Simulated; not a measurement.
**CH₅Al (triplet): correlated methods under varied settings at distance Al1–H4 along a hydrogen transfer = 1.645 Å**

Aim: run CH₅Al (triplet) at one geometry under a spread of methods and options, and see what each costs and gives.

Computed with an electronic-structure code, Gaussian basis. Level: the settings change from run to run.

7 further runs of the same task are left out: 1 for a mislabelled method, 6 that didn't finish.

## 1. The system

The geometry derives from fragments relaxed apart (PBE0/def2-TZVP) and kept rigid, so it is no stationary point. A hydrogen atom is moved between rigid fragments.

7 atoms, charge 0, spin multiplicity 3.

Atoms are counted from 1 here; the program's logs count them from 0.

Bond lengths: Al1–H2 1.586 Å, Al1–H3 1.586 Å, Al1–H4 1.645 Å, C5–H6 1.079 Å, C5–H7 1.079 Å. Angles: H2–Al1–H3 120.0°, H2–Al1–H4 120.0°, H3–Al1–H4 120.0°, H6–C5–H7 134.8°.

Coordinates:

```xyz
7
CH5Al
Al   -1.0053    0.0000    0.0000
H    -1.7982    1.3734    0.0000
H    -1.7982   -1.3734    0.0000
H     0.6397    0.0000    0.0000
C     2.0867    0.0000    0.0000
H     2.5012    0.0000    0.9962
H     2.5012    0.0000   -0.9962
```

## 2. BCCD/STO-3G

in.yaml

```yaml
crystal:
  periodic: [false, false, false]
  atoms:
    - {symbol: Al, position_ang: [-1.005300, 0.000000, 0.000000]}
    - {symbol: H, position_ang: [-1.798224, 1.373384, 0.000000]}
    - {symbol: H, position_ang: [-1.798224, -1.373384, 0.000000]}
    - {symbol: H, position_ang: [0.639700, 0.000000, 0.000000]}
    - {symbol: C, position_ang: [2.086700, 0.000000, 0.000000]}
    - {symbol: H, position_ang: [2.501168, 0.000000, 0.996161]}
    - {symbol: H, position_ang: [2.501168, 0.000000, -0.996161]}
basis:
  gaussian: {orbitals: STO-3G}
magnetization: {spin_polarized: false, initial_magnetization: 2}
hamiltonian: {xc: {name: r2SCAN}}
correlation: {method: bccd, electrons: outside_noble_gas}
scf: {lower_state_search: off}
```

Run with:

```bash
> dft run in.yaml --threads 1 --pin off --events-out ev --progress --plain --max-ram 2393MiB
```

The program printed (excerpt; [...] marks lines left out):

```text
Functional definition: r2SCAN
  name "r2SCAN"
  cite "Furness, Kaplan, Ning, Perdew & Sun, J. Phys. Chem. Lett. 11, 8208 (2020) doi:10.1021/acs.jpclett.0c02405"
  cite "Furness, Kaplan, Ning, Perdew & Sun, J. Phys. Chem. Lett. 11, 9248 (2020) doi:10.1021/acs.jpclett.0c03077"
  parent r2scan
[...]
220 factors; integrals over basis functions are off by at most 3.9e-5 eV
[...]
mean field -7615.32557110 eV, -279.8580528849 hartree, gradient 4.4e-6 eV, S^2 2.000000; 0 other end points of the search recorded, 0 dependent functions left out
6 core orbitals not correlated: weight in the atoms' cores, before any rotation towards them, 0.999 or more for the frozen orbitals, at most 0.000 for the correlated occupied ones
reference -7594.68876232 eV, -279.0996641504 hartree; 7, 5 occupied and 6, 8 virtual orbitals, 220 factors
second order -1.93679326 eV of doubles, -0.25501443 eV of singles
cycle   1  -2.86771900 eV  change   -6.7e-1 eV  update   6.9e-2
[...]
cycle  10  -3.19684819 eV  change   -6.6e-6 eV  update   5.2e-6
Total energy: -7597.88561052 eV, -279.2171461546 hartree
Checks for a lower state left out: stability, starts, cluster_reference, orbital_swaps, neighbouring_geometries, increment
```

Wall time 1.3 s (1 thread of Arm Neoverse V2, shared host).

From the report: correlation -3.1968 eV; largest double amplitude 0.06.

## 3. HF/STO-3G

in.yaml, as its differences from that of step 2:

```diff
@@ -13,4 +13,3 @@
 magnetization: {spin_polarized: false, initial_magnetization: 2}
-hamiltonian: {xc: {name: r2SCAN}}
-correlation: {method: bccd, electrons: outside_noble_gas}
-scf: {lower_state_search: off}
+hamiltonian: {xc: hf}
+output: {orbitals: {seedname: orbitals}}
```

Launched as before.

The program printed:

```text
Functional definition: HF
  name "HF"
  cite "Fock, Z. Phys. 61, 126 (1930) doi:10.1007/BF01340294"
  parent pbe
  exchange = exact_x
  correlation = 0
220 factors; integrals over basis functions are off by at most 3.9e-5 eV
mean field evaluation 1: about -7593.5732 eV, gradient 1.3e1 eV
mean field evaluation 2: about -7593.6125 eV, gradient 1.3e1 eV
mean field evaluation 4: about -7594.8673 eV, gradient 1.5e0 eV
mean field evaluation 8: about -7594.9164 eV, gradient 2.8e-3 eV
mean field -7594.91637184 eV, -279.1080286459 hartree, gradient 3.2e-5 eV, S^2 2.000000; 0 other end points of the search recorded, 0 dependent functions left out
reference -7594.91637184 eV, -279.1080286459 hartree; 13, 11 occupied and 6, 8 virtual orbitals, 220 factors
Total energy: -7594.91637184 eV, -279.1080286459 hartree
```

Wall time 0.09 s (1 thread of Arm Neoverse V2, shared host).

## 4. MP2 on ROHF/6-31G

in.yaml, as its differences from that of step 3:

```diff
@@ -11,5 +11,6 @@
 basis:
-  gaussian: {orbitals: STO-3G}
+  gaussian: {orbitals: 6-31G}
 magnetization: {spin_polarized: false, initial_magnetization: 2}
-hamiltonian: {xc: hf}
-output: {orbitals: {seedname: orbitals}}
+correlation: {method: mp2, electrons: valence}
+scf: {lower_state_search: full}
+output: {forces: true}
```

Launched as before.

The program printed (excerpt; [...] marks lines left out):

```text
Functional definition: HF
  name "HF"
  cite "Fock, Z. Phys. 61, 126 (1930) doi:10.1007/BF01340294"
  parent pbe
[...]
425 factors; integrals over basis functions are off by at most 2.8e-4 eV
[...]
mean field -7686.17550664 eV, -282.4617399923 hartree, gradient 5.8e-6 eV, S^2 2.000000; 9 other end points of the search recorded, 0 dependent functions left out
[...]
6 core orbitals not correlated: weight in the atoms' cores, before any rotation towards them, 1.000 or more for the frozen orbitals, at most 0.000 for the correlated occupied ones
reference -7686.17550664 eV, -282.4617399923 hartree; 7, 5 occupied and 19, 21 virtual orbitals, 425 factors
second order -2.98686302 eV of doubles, -0.14505699 eV of singles
[...]
Total energy: -7689.30742666 eV, -282.5768359300 hartree
Atom 0 at    -1.005300     0.000000     0.000000 Å, force    -1.298657    -0.000000    -0.000000 eV/Å
Atom 1 at    -1.798224     1.373384     0.000000 Å, force    -0.333438     0.391753     0.000000 eV/Å
Atom 2 at    -1.798224    -1.373384     0.000000 Å, force    -0.333438    -0.391753     0.000000 eV/Å
Atom 3 at     0.639700     0.000000     0.000000 Å, force     2.342197     0.000000     0.000000 eV/Å
Atom 4 at     2.086700     0.000000     0.000000 Å, force    -1.702835     0.000000    -0.000000 eV/Å
Atom 5 at     2.501168     0.000000     0.996161 Å, force     0.663086    -0.000000    -0.024499 eV/Å
Atom 6 at     2.501168     0.000000    -0.996161 Å, force     0.663086    -0.000000     0.024499 eV/Å
Dipole moment:     0.133552     0.000000     0.000000 e Å
```

Run time: 0.72 s. Hardware: 1 thread of Arm Neoverse V2, shared host.

## 5. MRCISD+Q(2,5)/6-31G

in.yaml, as its differences from that of step 4:

```diff
@@ -13,4 +13,2 @@
 magnetization: {spin_polarized: false, initial_magnetization: 2}
-correlation: {method: mp2, electrons: valence}
-scf: {lower_state_search: full}
-output: {forces: true}
+correlation: {method: fic_mrcisd_q, electrons: outside_noble_gas, active_space: {window: {electrons: 2, orbitals: 5}, states: [{multiplicity: 3, weights: [1, 1, 0.5, 1]}]}}
```

Same command.

The program printed (excerpt; [...] marks lines left out):

```text
Functional definition: HF
  name "HF"
  cite "Fock, Z. Phys. 61, 126 (1930) doi:10.1007/BF01340294"
  parent pbe
[...]
723 factors; integrals over basis functions are off by at most 1.3e-7 eV
[...]
mean field -7686.17563243 eV, -282.4617446150 hartree, gradient 6.6e-6 eV, S^2 2.000000; 3 other end points of the search recorded, 0 dependent functions left out
reference -7686.17563243 eV, -282.4617446150 hartree; 13, 11 occupied and 19, 21 virtual orbitals, 723 factors
state -7685.78955514 eV, -282.4475565361 hartree
state -7684.52283031 eV, -282.4010052574 hartree
state -7681.12817216 eV, -282.2762538712 hartree
state -7680.57883125 eV, -282.2560659652 hartree
contracted CI cycle   1: correlation 0.00000000 eV, 0.0000000000 hartree, residual 1.48e1 eV
contracted CI cycle   2: correlation -3.83103616 eV, -0.1407879821 hartree, residual 3.30e0 eV
[...]
contracted CI cycle   3: correlation -4.00736605 eV, -0.1472679859 hartree, residual 9.92e-1 eV
contracted CI cycle   4: correlation -4.03195257 eV, -0.1481715238 hartree, residual 3.13e-1 eV
contracted CI cycle   5: correlation -4.03499577 eV, -0.1482833594 hartree, residual 1.32e-1 eV
contracted CI cycle   6: correlation -4.03545076 eV, -0.1483000802 hartree, residual 4.80e-2 eV
contracted CI cycle   7: correlation -4.03551714 eV, -0.1483025194 hartree, residual 1.81e-2 eV
contracted CI cycle   8: correlation -4.03552853 eV, -0.1483029382 hartree, residual 8.26e-3 eV
contracted CI cycle   9: correlation -4.03553048 eV, -0.1483030099 hartree, residual 3.20e-3 eV
contracted CI cycle  10: correlation -4.03553075 eV, -0.1483030195 hartree, residual 1.02e-3 eV
contracted CI cycle  11: correlation -4.03553077 eV, -0.1483030205 hartree, residual 3.55e-4 eV
state -7680.57883125 eV, -282.2560659652 hartree; corrected -7685.04783089 eV, -282.4202986726 hartree
Total energy: -7687.80034343 eV, -282.5214516428 hartree
```

Wall time 2.9 s (1 thread of Arm Neoverse V2, shared host).

From the report: 6 determinants; active occupations (of the averaged states) 0.86, 0.43, 0.42, 0.29, 0.01.

## 6. BCCD(T) on ROHF/6-31G

in.yaml, as its differences from that of step 5:

```diff
@@ -13,2 +13,2 @@
 magnetization: {spin_polarized: false, initial_magnetization: 2}
-correlation: {method: fic_mrcisd_q, electrons: outside_noble_gas, active_space: {window: {electrons: 2, orbitals: 5}, states: [{multiplicity: 3, weights: [1, 1, 0.5, 1]}]}}
+correlation: {method: bccd_t, electrons: outside_noble_gas, diis_vectors: 2}
```

Same command.

The program printed (excerpt; [...] marks lines left out):

```text
Functional definition: HF
  name "HF"
  cite "Fock, Z. Phys. 61, 126 (1930) doi:10.1007/BF01340294"
  parent pbe
[...]
425 factors; integrals over basis functions are off by at most 2.8e-4 eV
[...]
mean field -7686.17550664 eV, -282.4617399923 hartree, gradient 5.8e-6 eV, S^2 2.000000; 3 other end points of the search recorded, 0 dependent functions left out
[...]
determinant -7686.17550664 eV, -282.4617399923 hartree, with singles and doubles -7690.24183690 eV, -282.6111748728 hartree
determinant -7684.64227047 eV, -282.4053946022 hartree, with singles and doubles -7689.02308876 eV, -282.5663867049 hartree
6 core orbitals not correlated: weight in the atoms' cores, before any rotation towards them, 1.000 or more for the frozen orbitals, at most 0.000 for the correlated occupied ones
reference -7686.17550664 eV, -282.4617399923 hartree; 7, 5 occupied and 19, 21 virtual orbitals, 425 factors
second order -2.98686302 eV of doubles, -0.14505699 eV of singles
cycle   1  -4.07080838 eV  change   -4.5e-3 eV  update   5.4e-3
[...]
cycle   8  -4.06632110 eV  change   -1.4e-5 eV  update   1.4e-5
perturbative correction -0.06111261 eV, -0.0022458468 hartree
Total energy: -7690.30294035 eV, -282.6134203834 hartree
```

Wall time 0.99 s (1 thread of Arm Neoverse V2, shared host).

From the report: correlation -4.1274 eV; largest double amplitude 0.04.

## 7. HF/cc-pVDZ

in.yaml, as its differences from that of step 6:

```diff
@@ -11,4 +11,5 @@
 basis:
-  gaussian: {orbitals: 6-31G}
-magnetization: {spin_polarized: false, initial_magnetization: 2}
-correlation: {method: bccd_t, electrons: outside_noble_gas, diis_vectors: 2}
+  gaussian: {orbitals: cc-pVDZ}
+magnetization: {spin_polarized: true, initial_magnetization: 2}
+hamiltonian: {xc: hf}
+output: {forces: true, orbitals: {seedname: orbitals}}
```

Launched as before.

The program printed (excerpt; [...] marks lines left out):

```text
Functional definition: HF
  name "HF"
  cite "Fock, Z. Phys. 61, 126 (1930) doi:10.1007/BF01340294"
  parent pbe
[...]
527 factors; integrals over basis functions are off by at most 1.2e-3 eV
[...]
mean field -7687.96344669 eV, -282.5274455772 hartree, gradient 8.0e-5 eV, S^2 2.041288; 0 other end points of the search recorded, 0 dependent functions left out
[...]
reference -7687.96344669 eV, -282.5274455772 hartree; 13, 11 occupied and 44, 46 virtual orbitals, 527 factors
Total energy: -7687.96344669 eV, -282.5274455772 hartree
Atom 0 at    -1.005300     0.000000     0.000000 Å, force    -1.277281    -0.000000     0.000000 eV/Å
Atom 1 at    -1.798224     1.373384     0.000000 Å, force    -0.158682     0.088906    -0.000000 eV/Å
Atom 2 at    -1.798224    -1.373384     0.000000 Å, force    -0.158682    -0.088906    -0.000000 eV/Å
Atom 3 at     0.639700     0.000000     0.000000 Å, force     0.990445    -0.000000     0.000000 eV/Å
Atom 4 at     2.086700     0.000000     0.000000 Å, force    -0.606659     0.000000    -0.000000 eV/Å
Atom 5 at     2.501168     0.000000     0.996161 Å, force     0.605429    -0.000000    -0.104580 eV/Å
Atom 6 at     2.501168     0.000000    -0.996161 Å, force     0.605429    -0.000000     0.104580 eV/Å
Dipole moment:     0.156647    -0.000000    -0.000000 e Å
```

It took 0.51 s on 1 thread of Arm Neoverse V2, shared host.

From the report: ⟨S²⟩ of the determinant 2.041 (pure triplet: 2.00).

## 8. CASSCF(14,9)/STO-3G

in.yaml, as its differences from that of step 7:

```diff
@@ -11,5 +11,5 @@
 basis:
-  gaussian: {orbitals: cc-pVDZ}
-magnetization: {spin_polarized: true, initial_magnetization: 2}
-hamiltonian: {xc: hf}
-output: {forces: true, orbitals: {seedname: orbitals}}
+  gaussian: {orbitals: STO-3G}
+magnetization: {spin_polarized: false, initial_magnetization: 2}
+correlation: {active_space: {window: {electrons: 14, orbitals: 9}}}
+accuracy: high
```

Launched as before.

The program printed:

```text
Functional definition: HF
  name "HF"
  cite "Fock, Z. Phys. 61, 126 (1930) doi:10.1007/BF01340294"
  parent pbe
  exchange = exact_x
  correlation = 0
317 factors; integrals over basis functions are off by at most 5.6e-9 eV
mean field evaluation 1: about -7593.5737 eV, gradient 1.3e1 eV
mean field evaluation 2: about -7593.6133 eV, gradient 1.3e1 eV
mean field evaluation 4: about -7594.8680 eV, gradient 1.5e0 eV
mean field evaluation 8: about -7594.9165 eV, gradient 2.8e-3 eV
mean field -7594.91649547 eV, -279.1080331892 hartree, gradient 4.4e-9 eV, S^2 2.000000; 0 other end points of the search recorded, 0 dependent functions left out
reference -7594.91649547 eV, -279.1080331892 hartree; 13, 11 occupied and 6, 8 virtual orbitals, 317 factors
state -7595.69270833 eV, -279.1365584858 hartree
Total energy: -7595.69270833 eV, -279.1365584858 hartree
```

It took 1.5 s on 1 thread of Arm Neoverse V2, shared host.

From the report: 1,296 determinants; active occupations 2.00, 2.00, 2.00, 2.00, 2.00, 1.97, 1.00, 1.00, 0.04.

## 9. CCSDT on UHF/6-31G*

in.yaml, as its differences from that of step 8:

```diff
@@ -11,5 +11,5 @@
 basis:
-  gaussian: {orbitals: STO-3G}
-magnetization: {spin_polarized: false, initial_magnetization: 2}
-correlation: {active_space: {window: {electrons: 14, orbitals: 9}}}
-accuracy: high
+  gaussian: {orbitals: "6-31G*"}
+magnetization: {spin_polarized: true, initial_magnetization: 2}
+correlation: {method: ccsdt, electrons: valence}
+output: {forces: true}
```

The command is unchanged.

The program printed (excerpt; [...] marks lines left out):

```text
Functional definition: HF
  name "HF"
  cite "Fock, Z. Phys. 61, 126 (1930) doi:10.1007/BF01340294"
  parent pbe
[...]
826 factors; integrals over basis functions are off by at most 1.8e-7 eV
[...]
mean field -7687.38999476 eV, -282.5063716073 hartree, gradient 2.4e-6 eV, S^2 2.041834; 4 other end points of the search recorded, 0 dependent functions left out
determinant -7687.38999476 eV, -282.5063716073 hartree, with singles and doubles -7692.49621458 eV, -282.6940217245 hartree
determinant -7685.65604494 eV, -282.4426501269 hartree, with singles and doubles -7691.15768852 eV, -282.6448317991 hartree
determinant -7682.03605263 eV, -282.3096178631 hartree, with singles and doubles -7687.55997407 eV, -282.5126182316 hartree
[...]
second order -4.07722092 eV of doubles, -0.00000000 eV of singles
cycle   1  -4.76014865 eV  change   -6.8e-1 eV  update   7.2e-2
[...]
cycle  16  -5.23872943 eV  change    8.5e-7 eV  update   6.5e-7
[...]
Total energy: -7692.62872419 eV, -282.6988913629 hartree
Atom 0 at    -1.005300     0.000000     0.000000 Å, force    -1.225613    -0.000000    -0.000000 eV/Å
Atom 1 at    -1.798224     1.373384     0.000000 Å, force    -0.248337     0.262191     0.000000 eV/Å
Atom 2 at    -1.798224    -1.373384     0.000000 Å, force    -0.248337    -0.262191     0.000000 eV/Å
Atom 3 at     0.639700     0.000000     0.000000 Å, force     1.869085    -0.000000    -0.000000 eV/Å
Atom 4 at     2.086700     0.000000     0.000000 Å, force    -1.392128     0.000000     0.000000 eV/Å
Atom 5 at     2.501168     0.000000     0.996161 Å, force     0.622665     0.000000     0.020437 eV/Å
Atom 6 at     2.501168     0.000000    -0.996161 Å, force     0.622665     0.000000    -0.020437 eV/Å
Dipole moment:     0.129441     0.000000    -0.000000 e Å
```

It took 1.9 min on 1 thread of Arm Neoverse V2, shared host; peak memory 1.5 GiB.

From the report: ⟨S²⟩ of the determinant 2.042 (pure triplet: 2.00); correlation -5.2387 eV; T1 0.019; largest double amplitude 0.03.

## 10. The runs in one table

Where basis and cores are those of an earlier UCCSDT(Q)/cc-pVDZ run (-7694.4285 eV), and the state is the same kind, the miss against it is given.

| level | correlated | functions | energy (eV) | from UCCSDT(Q) (meV) | time |
| --- | --- | --- | --- | --- | --- |
| BCCD/STO-3G (on r2SCAN orbitals) | outside noble gas | 19 | -7597.8856 |  | 1.3 s |
| HF/STO-3G |  | 19 | -7594.9164 |  | 0.09 s |
| MP2 on ROHF/6-31G | valence | 32 | -7689.3074 |  | 0.72 s |
| MRCISD+Q(2,5)/6-31G (mean of several states) | outside noble gas | 32 | -7687.8003 |  | 2.9 s |
| BCCD(T) on ROHF/6-31G | outside noble gas | 32 | -7690.3029 |  | 0.99 s |
| HF/cc-pVDZ |  | 57 | -7687.9634 | 6465.1 | 0.51 s |
| CASSCF(14,9)/STO-3G |  | 19 | -7595.6927 |  | 1.5 s |
| CCSDT on UHF/6-31G* | valence | 44 | -7692.6287 |  | 1.9 min |

## 11. What came out

| quantity | value |
| --- | --- |
| runs | 8 |
| quickest | HF/STO-3G, 0.09 s |
| slowest | CCSDT on UHF/6-31G*, 1.9 min |

In words: Total energies in different bases, with other cores or another treatment of relativity can't be set against each other. CCSDT on UHF/6-31G* took 1239 times as long as HF/STO-3G; the jobs differ in more than the method. Hartree-Fock, CASSCF and CASCI lack dynamic correlation by design.
